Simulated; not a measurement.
# BHO (singlet): the correlation ladder at distance B1–O2 = 1.137 Å, 6-31G, part 2 of 2

Gaussian basis; 6-31G, core rule «outside noble gas», up to 2 orbitals frozen.

### Step 10. CASSCF and NEVPT2, 2 electrons in 2 orbitals

File in.yaml:

```yaml
crystal:
  periodic: [false, false, false]
  atoms:
    - {symbol: B, position_ang: [0.000000, 0.000000, 1.075412]}
    - {symbol: O, position_ang: [0.000000, 0.000000, -0.061588]}
    - {symbol: H, position_ang: [0.000000, 0.000000, -1.013823]}
basis:
  gaussian: {orbitals: 6-31G}
correlation: {method: sc_nevpt2, electrons: outside_noble_gas, active_space: {window: {electrons: 2, orbitals: 2}}}
```

Started as:

```bash
$ dft run in.yaml --threads 1 --pin off --events-out ev --progress --plain --max-ram 2393MiB
```

Standard output, shortened:

```text
Functional definition: HF
  name "HF"
  cite "Fock, Z. Phys. 61, 126 (1930) doi:10.1007/BF01340294"
  parent pbe
[...]
233 factors; integrals over basis functions are off by at most 2.4e-4 eV
[...]
mean field -2721.67172311 eV, -100.0195910089 hartree, gradient 2.8e-6 eV, S^2 0.000000; 0 other end points of the search recorded, 0 dependent functions left out
reference -2721.67172311 eV, -100.0195910089 hartree; 7, 7 occupied and 13, 13 virtual orbitals, 233 factors
state -2722.17328580 eV, -100.0380230978 hartree
state -2722.17328580 eV, -100.0380230978 hartree; corrected -2726.04963966 eV, -100.1804764748 hartree
state -2722.00323114 eV, -100.0317737042 hartree
state -2722.00323114 eV, -100.0317737042 hartree; corrected -2726.00018812 eV, -100.1786591641 hartree
state -2722.17328580 eV, -100.0380230978 hartree; corrected -2726.04963966 eV, -100.1804764748 hartree
[...]
Total energy: -2726.04963966 eV, -100.1804764748 hartree
```

Wall time 0.42 s (1 thread of Intel Xeon at 2.60GHz, shared host).

From the report: 4 determinants; active occupations 1.98, 0.02.

### Step 11. CASSCF and MRCISD+Q, 10 electrons in 9 orbitals

in.yaml, as its differences from that of step 10:

```diff
@@ -8,2 +8,2 @@
   gaussian: {orbitals: 6-31G}
-correlation: {method: sc_nevpt2, electrons: outside_noble_gas, active_space: {window: {electrons: 2, orbitals: 2}}}
+correlation: {method: fic_mrcisd_q, electrons: outside_noble_gas, active_space: {window: {electrons: 10, orbitals: 9}, shells: [{species: B, l: s, shell: 2}, {species: B, l: p, shell: 2}, {species: H, l: s, shell: 1}, {species: O, l: s, shell: 2}, {species: O, l: p, shell: 2}]}}
```

The command is unchanged.

Standard output, shortened:

```text
Functional definition: HF
  name "HF"
  cite "Fock, Z. Phys. 61, 126 (1930) doi:10.1007/BF01340294"
  parent pbe
[...]
388 factors; integrals over basis functions are off by at most 7.6e-8 eV
[...]
mean field -2721.67179144 eV, -100.0195935200 hartree, gradient 2.8e-6 eV, S^2 0.000000; 0 other end points of the search recorded, 0 dependent functions left out
reference -2721.67179144 eV, -100.0195935200 hartree; 7, 7 occupied and 13, 13 virtual orbitals, 388 factors
state -2725.04604504 eV, -100.1435950525 hartree
contracted CI cycle   1: correlation 0.00000000 eV, 0.0000000000 hartree, residual 8.12e0 eV
contracted CI cycle   2: correlation -1.13513599 eV, -0.0417154781 hartree, residual 2.52e0 eV
contracted CI cycle   3: correlation -1.24980866 eV, -0.0459296211 hartree, residual 8.97e-1 eV
contracted CI cycle   4: correlation -1.26545403 eV, -0.0465045780 hartree, residual 3.39e-1 eV
contracted CI cycle   5: correlation -1.26724032 eV, -0.0465702227 hartree, residual 9.98e-2 eV
contracted CI cycle   6: correlation -1.26738887 eV, -0.0465756820 hartree, residual 2.83e-2 eV
contracted CI cycle   7: correlation -1.26739985 eV, -0.0465760853 hartree, residual 7.88e-3 eV
contracted CI cycle   8: correlation -1.26740072 eV, -0.0465761174 hartree, residual 2.08e-3 eV
contracted CI cycle   9: correlation -1.26740078 eV, -0.0465761197 hartree, residual 5.59e-4 eV
state -2725.04604504 eV, -100.1435950525 hartree; corrected -2726.35433790 eV, -100.1916739285 hartree
Total energy: -2726.35433790 eV, -100.1916739285 hartree
Checks for a lower state left out: starts, orbital_swaps
```

Run time: 5 s. Hardware: 1 thread of Intel Xeon at 2.60GHz, shared host; peak memory 0.33 GiB.

From the report: 4,076 determinants; active occupations 2.00, 1.99, 1.98, 1.98, 1.98, 0.02, 0.02, 0.02, 0.01.

### Step 12. CASSCF and NEVPT2, 10 electrons in 9 orbitals

File in.yaml:

```yaml
crystal:
  periodic: [false, false, false]
  atoms:
    - {symbol: B, position_ang: [0.000000, 0.000000, 1.075412]}
    - {symbol: O, position_ang: [0.000000, 0.000000, -0.061588]}
    - {symbol: H, position_ang: [0.000000, 0.000000, -1.013823]}
basis:
  gaussian: {orbitals: 6-31G}
correlation: {method: sc_nevpt2, electrons: outside_noble_gas, active_space: {window: {electrons: 10, orbitals: 9}, shells: [{species: B, l: s, shell: 2}, {species: B, l: p, shell: 2}, {species: H, l: s, shell: 1}, {species: O, l: s, shell: 2}, {species: O, l: p, shell: 2}]}}
```

Launched as before.

Standard output:

```text
Functional definition: HF
  name "HF"
  cite "Fock, Z. Phys. 61, 126 (1930) doi:10.1007/BF01340294"
  parent pbe
  exchange = exact_x
  correlation = 0
388 factors; integrals over basis functions are off by at most 7.6e-8 eV
mean field evaluation 1: about -2720.5512 eV, gradient 2.5e1 eV
mean field evaluation 2: about -2720.5540 eV, gradient 2.5e1 eV
mean field evaluation 4: about -2721.6630 eV, gradient 1.6e0 eV
mean field evaluation 8: about -2721.6718 eV, gradient 5.6e-4 eV
mean field -2721.67179144 eV, -100.0195935200 hartree, gradient 2.8e-6 eV, S^2 0.000000; 0 other end points of the search recorded, 0 dependent functions left out
reference -2721.67179144 eV, -100.0195935200 hartree; 7, 7 occupied and 13, 13 virtual orbitals, 388 factors
state -2725.04604504 eV, -100.1435950525 hartree
state -2725.04604504 eV, -100.1435950525 hartree; corrected -2725.81355145 eV, -100.1718003930 hartree
Total energy: -2725.81355145 eV, -100.1718003930 hartree
Checks for a lower state left out: starts, orbital_swaps
```

Wall time 3.3 s (1 thread of Intel Xeon at 2.60GHz, shared host).

From the report: 4,076 determinants; active occupations 2.00, 1.99, 1.98, 1.98, 1.98, 0.02, 0.02, 0.02, 0.01.

### Step 13. Full CI

File in.yaml:

```yaml
crystal:
  periodic: [false, false, false]
  atoms:
    - {symbol: B, position_ang: [0.000000, 0.000000, 1.075412]}
    - {symbol: O, position_ang: [0.000000, 0.000000, -0.061588]}
    - {symbol: H, position_ang: [0.000000, 0.000000, -1.013823]}
basis:
  gaussian: {orbitals: 6-31G}
correlation: {method: fci, electrons: outside_noble_gas}
```

The command is unchanged.

Standard output:

```text
Functional definition: HF
  name "HF"
  cite "Fock, Z. Phys. 61, 126 (1930) doi:10.1007/BF01340294"
  parent pbe
  exchange = exact_x
  correlation = 0
388 factors; integrals over basis functions are off by at most 7.6e-8 eV
mean field evaluation 1: about -2720.5512 eV, gradient 2.5e1 eV
mean field evaluation 2: about -2720.5540 eV, gradient 2.5e1 eV
mean field evaluation 4: about -2721.6630 eV, gradient 1.6e0 eV
mean field evaluation 8: about -2721.6718 eV, gradient 5.6e-4 eV
mean field -2721.67179144 eV, -100.0195935200 hartree, gradient 2.8e-6 eV, S^2 0.000000; 0 other end points of the search recorded, 0 dependent functions left out
2 core orbitals not correlated: weight in the atoms' cores, before any rotation towards them, 1.000 or more for the frozen orbitals, at most 0.000 for the correlated occupied ones
reference -2721.67179144 eV, -100.0195935200 hartree; 5, 5 occupied and 13, 13 virtual orbitals, 388 factors
state -2726.47270692 eV, -100.1960239097 hartree
Total energy: -2726.47270692 eV, -100.1960239097 hartree
```

Wall time 80 s (1 thread of Intel Xeon at 2.60GHz, shared host); peak memory 1.2 GiB.

From the report: 18,367,552 determinants, symmetry A1.

### Step 14. How many determinants matter

Natural occupations of the FCI state about the gap (report; correlated orbitals 1 to 10): 1.988, 1.974, 1.970, 1.970, 1.915, 0.052, 0.052, 0.023, 0.016, 0.011. The count of effectively unpaired electrons, Σ n²(2 − n)², is 0.06; a single determinant of this spin has 0.

### Step 15. All levels against the top one

The yardstick is full CI for this spin, exact in this basis with these frozen cores. Rows without a time are mean-field rows or come out of runs for another level: lower rungs of the coupled-cluster runs, CASSCF and MRCISD of the multireference runs, or the Hartree-Fock search.

Differences are taken before rounding.

```
          method  energy from the lowest RHF (meV)  from FCI (meV)    time
             RHF                               0.0         +4801.0        
            RMP2                           -4295.9          +505.1        
            CISD                           -4394.6          +406.4  0.42 s
           RCCSD                           -4673.2          +127.7        
        RCCSD(T)                           -4779.4           +21.5  0.18 s
         BCCD(T)                           -4783.1           +17.8  0.24 s
          RCCSDT                           -4787.7           +13.3        
          CISDTQ                           -4782.5           +18.5   2.2 s
       RCCSDT(Q)                           -4801.6            -0.6  0.75 s
         RCCSDTQ                           -4801.0             0.0   7.5 s
     CASSCF pair                            -501.6         +4299.4        
     NEVPT2 pair                           -4377.9          +423.1  0.42 s
     MRCISD pair                           -4455.8          +345.2        
   MRCISD+Q pair                           -4733.1           +67.9  0.75 s
  CASSCF valence                           -3374.3         +1426.7        
  NEVPT2 valence                           -4141.8          +659.2   3.3 s
  MRCISD valence                           -4641.7          +159.3        
MRCISD+Q valence                           -4682.6          +118.4     5 s
             FCI                           -4801.0               0    80 s
```

Among the levels timed on like hardware and quicker than the yardstick, those that no quicker one beats, quickest first: RCCSD(T) (0.18 s, +21.5 meV); BCCD(T) (0.24 s, +17.8 meV); RCCSDT(Q) (0.75 s, -0.6 meV); RCCSDTQ (7.5 s, 0.0 meV). Runs this short are mostly start-up, so their order is noise.

### Step 16. Summary of results

This closing draws on all 2 parts.

| quantity | value |
| --- | --- |
| FCI from the RHF energy | -4.8010 eV |
| RMP2 from FCI | +505.1 meV |
| RCCSD from FCI | +127.7 meV |
| RCCSD(T) from FCI | +21.5 meV |
| RCCSDT(Q) from FCI | -0.6 meV |
| NEVPT2 pair from FCI | +423.1 meV |
| MRCISD+Q pair from FCI | +67.9 meV |
| NEVPT2 valence from FCI | +659.2 meV |
| levels within 1 kcal/mol (43 meV) | RCCSD(T), BCCD(T), RCCSDT, CISDTQ, RCCSDT(Q), RCCSDTQ |
| T1 diagnostic | 0.016 |
| effectively unpaired electrons | 0.06 |

RCCSD(T) misses by +21.5 meV, 0.4 % of the correlation energy. One determinant dominates. Of the multireference levels listed MRCISD+Q pair comes nearest in total energy (+67.9 meV), which doesn't show that its space is the better one. These misses are within one basis, not against nature.
